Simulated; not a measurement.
# AlH (triplet): correlated methods under varied settings at distance Al1–H2 = 1.763 Å

What do other methods and options give for AlH (triplet) at this geometry, and how long do they take?

Method: the settings change from run to run; program: unnamed code, Gaussian basis.

17 further runs of the same task are left out: 4 for a known fault of the program, 10 that didn't finish, 3 set aside as unsound or not needed.

### 1 The system

The geometry derives from a PBE0/def2-TZVP stationary point (not a proven minimum). One bond is set to the value named and the two fragments are kept rigid.

2 atoms, charge 0, spin multiplicity 3.

Atoms are counted from 1 here; the program's logs count them from 0.

Bond lengths: Al1–H2 1.763 Å.

### 2 CISD/6-31G

File in.yaml:

```yaml
crystal:
  periodic: [false, false, false]
  atoms:
    - {symbol: Al, position_ang: [0.000000, 0.000000, 0.000000]}
    - {symbol: H, position_ang: [0.000000, 0.000000, 1.763000]}
basis:
  gaussian: {orbitals: 6-31G}
magnetization: {spin_polarized: false, initial_magnetization: 2}
correlation: {active_space: {ras: {orbitals: [1, 2, 7], electrons: 4, max_holes: 2, max_particles: 2}, fixed_orbitals: true}}
```

Launch:

```bash
> dft run in.yaml --threads 1 --pin off --events-out ev --progress --plain --max-ram 2393MiB
```

Output:

```text
Functional definition: HF
  name "HF"
  cite "Fock, Z. Phys. 61, 126 (1930) doi:10.1007/BF01340294"
  parent pbe
  exchange = exact_x
  correlation = 0
170 factors; integrals over basis functions are off by at most 1.5e-4 eV
mean field evaluation 1: about -6594.8972 eV, gradient 4.1e0 eV
mean field evaluation 2: about -6594.8988 eV, gradient 4.1e0 eV
mean field evaluation 4: about -6595.3825 eV, gradient 1.1e0 eV
mean field evaluation 8: about -6595.4645 eV, gradient 4.2e-2 eV
mean field evaluation 16: about -6595.4645 eV, gradient 1.2e-3 eV
mean field -6595.46446511 eV, -242.3788485264 hartree, gradient 5.9e-6 eV, S^2 2.000000; 2 other end points of the search recorded, 0 dependent functions left out
reference -6595.46446511 eV, -242.3788485264 hartree; 8, 6 occupied and 7, 9 virtual orbitals, 170 factors
state -6596.34558946 eV, -242.4112292491 hartree
Total energy: -6596.34558946 eV, -242.4112292491 hartree
```

It took 0.09 s on 1 thread of Arm Neoverse V1, shared host.

From the report: 212 determinants.

### 3 NEVPT2(2,6)/6-31G*

File in.yaml:

```yaml
crystal:
  periodic: [false, false, false]
  atoms:
    - {symbol: Al, position_ang: [0.000000, 0.000000, 0.000000]}
    - {symbol: H, position_ang: [0.000000, 0.000000, 1.763000]}
basis:
  gaussian: {orbitals: "6-31G*"}
magnetization: {spin_polarized: false, initial_magnetization: 2}
correlation: {method: sc_nevpt2, electrons: outside_noble_gas, active_space: {window: {electrons: 2, orbitals: 6}}}
output: {forces: true}
```

The command is unchanged.

Output, shortened:

```text
Functional definition: HF
  name "HF"
  cite "Fock, Z. Phys. 61, 126 (1930) doi:10.1007/BF01340294"
  parent pbe
[...]
197 factors; integrals over basis functions are off by at most 8.0e-4 eV
[...]
mean field -6595.67345213 eV, -242.3865286576 hartree, gradient 1.1e-6 eV, S^2 2.000000; 2 other end points of the search recorded, 0 dependent functions left out
reference -6595.67345213 eV, -242.3865286576 hartree; 8, 6 occupied and 13, 15 virtual orbitals, 197 factors
state -6595.75613010 eV, -242.3895670171 hartree
state -6595.75613010 eV, -242.3895670171 hartree; corrected -6596.44626998 eV, -242.4149291899 hartree
[...]
Total energy: -6596.44626998 eV, -242.4149291899 hartree
Atom 0 at     0.000000     0.000000     0.000000 Å, force    -0.000000    -0.000000     1.653172 eV/Å
Atom 1 at     0.000000     0.000000     1.763000 Å, force     0.000000     0.000000    -1.653172 eV/Å
Dipole moment:     0.000000     0.000000    -0.193482 e Å
```

It took 0.48 s on 1 thread of Arm Neoverse V1, shared host.

From the report: 18 determinants; active occupations 1.00, 1.00, 0.00, 0.00, 0.00, 0.00.

### 4 BCCD(T) on UHF/pcseg-2

File in.yaml:

```yaml
crystal:
  periodic: [false, false, false]
  atoms:
    - {symbol: Al, position_ang: [0.000000, 0.000000, 0.000000]}
    - {symbol: H, position_ang: [0.000000, 0.000000, 1.763000]}
basis:
  gaussian: {orbitals: pcseg-2}
magnetization: {spin_polarized: true, initial_magnetization: 2}
correlation: {method: bccd_t, electrons: valence}
scf: {lower_state_search: off}
```

The command is unchanged.

Output, shortened:

```text
Functional definition: HF
  name "HF"
  cite "Fock, Z. Phys. 61, 126 (1930) doi:10.1007/BF01340294"
  parent pbe
[...]
295 factors; integrals over basis functions are off by at most 1.4e-3 eV
[...]
mean field -6596.13722449 eV, -242.4035719776 hartree, gradient 9.7e-7 eV, S^2 2.015670; 0 other end points of the search recorded, 0 dependent functions left out
5 core orbitals not correlated: weight in the atoms' cores, before any rotation towards them, 1.000 or more for the frozen orbitals, at most 0.000 for the correlated occupied ones
reference -6596.13722449 eV, -242.4035719776 hartree; 3, 1 occupied and 40, 42 virtual orbitals, 295 factors
second order -1.07315070 eV of doubles, -0.00000000 eV of singles
cycle   1  -1.30317971 eV  change   -2.3e-1 eV  update   4.9e-2
[...]
cycle  11  -1.44152877 eV  change   -1.4e-6 eV  update   3.4e-6
perturbative correction -0.03521974 eV, -0.0012943016 hartree
Total energy: -6597.61397300 eV, -242.4578414846 hartree
Checks for a lower state left out: stability, starts, cluster_reference, orbital_swaps, neighbouring_geometries, increment
```

Wall time 0.69 s (1 thread of Arm Neoverse V1, shared host).

From the report: ⟨S²⟩ of the determinant 2.016 (pure triplet: 2.00); correlation -1.4767 eV; largest double amplitude 0.06.

### 5 HF/STO-3G

File in.yaml:

```yaml
crystal:
  periodic: [false, false, false]
  atoms:
    - {symbol: Al, position_ang: [0.000000, 0.000000, 0.000000]}
    - {symbol: H, position_ang: [0.000000, 0.000000, 1.763000]}
basis:
  gaussian: {orbitals: STO-3G}
magnetization: {spin_polarized: true, initial_magnetization: 2}
hamiltonian: {xc: hf}
output: {orbitals: {seedname: orbitals}}
```

Same command.

Output:

```text
Functional definition: HF
  name "HF"
  cite "Fock, Z. Phys. 61, 126 (1930) doi:10.1007/BF01340294"
  parent pbe
  exchange = exact_x
  correlation = 0
102 factors; integrals over basis functions are off by at most 1.1e-5 eV
mean field evaluation 1: about -6513.3309 eV, gradient 4.2e0 eV
mean field evaluation 2: about -6513.3361 eV, gradient 4.2e0 eV
mean field evaluation 4: about -6513.7558 eV, gradient 6.1e-1 eV
mean field evaluation 8: about -6513.7794 eV, gradient 5.6e-3 eV
mean field -6513.77936548 eV, -239.3769764830 hartree, gradient 7.4e-6 eV, S^2 2.021434; 0 other end points of the search recorded, 0 dependent functions left out
reference -6513.77936548 eV, -239.3769764830 hartree; 8, 6 occupied and 2, 4 virtual orbitals, 102 factors
Total energy: -6513.77936548 eV, -239.3769764830 hartree
```

It took 0.06 s on 1 thread of Arm Neoverse V1, shared host.

From the report: ⟨S²⟩ of the determinant 2.021 (pure triplet: 2.00).

### 6 CASSCF(2,4)/def2-SVP

File in.yaml:

```yaml
crystal:
  periodic: [false, false, false]
  atoms:
    - {symbol: Al, position_ang: [0.000000, 0.000000, 0.000000]}
    - {symbol: H, position_ang: [0.000000, 0.000000, 1.763000]}
basis:
  gaussian: {orbitals: def2-SVP}
magnetization: {spin_polarized: false, initial_magnetization: 2}
correlation: {active_space: {window: {electrons: 2, orbitals: 4}}}
```

Launched as before.

Output:

```text
Functional definition: HF
  name "HF"
  cite "Fock, Z. Phys. 61, 126 (1930) doi:10.1007/BF01340294"
  parent pbe
  exchange = exact_x
  correlation = 0
211 factors; integrals over basis functions are off by at most 1.7e-3 eV
mean field evaluation 1: about -6593.3568 eV, gradient 4.5e0 eV
mean field evaluation 2: about -6593.3580 eV, gradient 4.5e0 eV
mean field evaluation 4: about -6593.8234 eV, gradient 1.1e0 eV
mean field evaluation 8: about -6593.8992 eV, gradient 5.5e-4 eV
mean field evaluation 16: about -6593.8992 eV, gradient 1.5e-6 eV
mean field -6593.89922726 eV, -242.3213270964 hartree, gradient 1.7e-6 eV, S^2 2.000000; 2 other end points of the search recorded, 0 dependent functions left out
reference -6593.89922726 eV, -242.3213270964 hartree; 8, 6 occupied and 15, 17 virtual orbitals, 211 factors
state -6593.96421185 eV, -242.3237152360 hartree
Total energy: -6593.96421185 eV, -242.3237152360 hartree
```

Wall time 0.15 s (1 thread of Arm Neoverse V1, shared host).

From the report: 16 determinants; active occupations 1.00, 1.00, 0.00, 0.00.

### 7 MRCISD+Q(relaxed)(4,8)/cc-pVDZ

File in.yaml:

```yaml
crystal:
  periodic: [false, false, false]
  atoms:
    - {symbol: Al, position_ang: [0.000000, 0.000000, 0.000000]}
    - {symbol: H, position_ang: [0.000000, 0.000000, 1.763000]}
basis:
  gaussian: {orbitals: cc-pVDZ}
magnetization: {spin_polarized: false, initial_magnetization: 2}
correlation: {method: fic_mrcisd_q_relaxed, electrons: valence, active_space: {window: {electrons: 4, orbitals: 8}, states: [{multiplicity: 3, weights: [0.5, 1, 1, 0.5]}], root: 0}}
```

Launched as before.

Output, shortened:

```text
Functional definition: HF
  name "HF"
  cite "Fock, Z. Phys. 61, 126 (1930) doi:10.1007/BF01340294"
  parent pbe
[...]
400 factors; integrals over basis functions are off by at most 1.4e-7 eV
[...]
mean field -6596.12091197 eV, -242.4029725037 hartree, gradient 1.5e-6 eV, S^2 2.000000; 2 other end points of the search recorded, 0 dependent functions left out
reference -6596.12091197 eV, -242.4029725037 hartree; 8, 6 occupied and 15, 17 virtual orbitals, 400 factors
state -6596.97756089 eV, -242.4344537707 hartree
state -6596.97756089 eV, -242.4344537707 hartree
state -6593.90373928 eV, -242.3214929101 hartree
state -6593.76946843 eV, -242.3165585474 hartree
contracted CI cycle   1: correlation 0.00000000 eV, 0.0000000000 hartree, residual 4.83e0 eV
contracted CI cycle   2: correlation -0.58777997 eV, -0.0216005154 hartree, residual 1.16e0 eV
[...]
contracted CI cycle   5: correlation -0.55042852 eV, -0.0202278748 hartree, residual 9.00e-2 eV
contracted CI cycle   6: correlation -0.55074038 eV, -0.0202393357 hartree, residual 4.89e-2 eV
contracted CI cycle   7: correlation -0.55080485 eV, -0.0202417050 hartree, residual 2.03e-2 eV
contracted CI cycle   8: correlation -0.55081512 eV, -0.0202420825 hartree, residual 7.22e-3 eV
contracted CI cycle   9: correlation -0.55081674 eV, -0.0202421418 hartree, residual 2.76e-3 eV
contracted CI cycle  10: correlation -0.55081697 eV, -0.0202421505 hartree, residual 1.16e-3 eV
contracted CI cycle  11: correlation -0.55081701 eV, -0.0202421518 hartree, residual 4.38e-4 eV
state -6593.76946843 eV, -242.3165585474 hartree; corrected -6594.33222646 eV, -242.3372395234 hartree
an earlier search ended where averaged states of different weights were degenerate, so these states were given the mean of their weights and the orbitals were optimised with it
Total energy: -6597.62158530 eV, -242.4581212313 hartree
```

Run time: 14 s. Hardware: 1 thread of Arm Neoverse V1, shared host.

From the report: 192 determinants; active occupations (of the averaged states) 1.86, 0.74, 0.59, 0.59, 0.19, 0.01, 0.01, 0.01.

### 8 The runs in one table

```
                                                     level         correlated  functions  energy (eV)    time
                                                CISD/6-31G  outside noble gas         15   -6596.3456  0.09 s
                                        NEVPT2(2,6)/6-31G*  outside noble gas         21   -6596.4463  0.48 s
                                    BCCD(T) on UHF/pcseg-2            valence         48   -6597.6140  0.69 s
                                                 HF/STO-3G                            10   -6513.7794  0.06 s
                                      CASSCF(2,4)/def2-SVP                            23   -6593.9642  0.15 s
MRCISD+Q(relaxed)(4,8)/cc-pVDZ (lowest root of an average)            valence         23   -6597.6216    14 s
```

### 9 Results

| quantity | value |
| --- | --- |
| runs | 6 |
| quickest | HF/STO-3G, 0.06 s |
| slowest | MRCISD+Q(relaxed)(4,8)/cc-pVDZ (lowest root of an average), 14 s |

Total energies in different bases, with other cores or another treatment of relativity can't be set against each other. MRCISD+Q(relaxed)(4,8)/cc-pVDZ (lowest root of an average) took 234 times as long as HF/STO-3G; the jobs differ in more than the method.
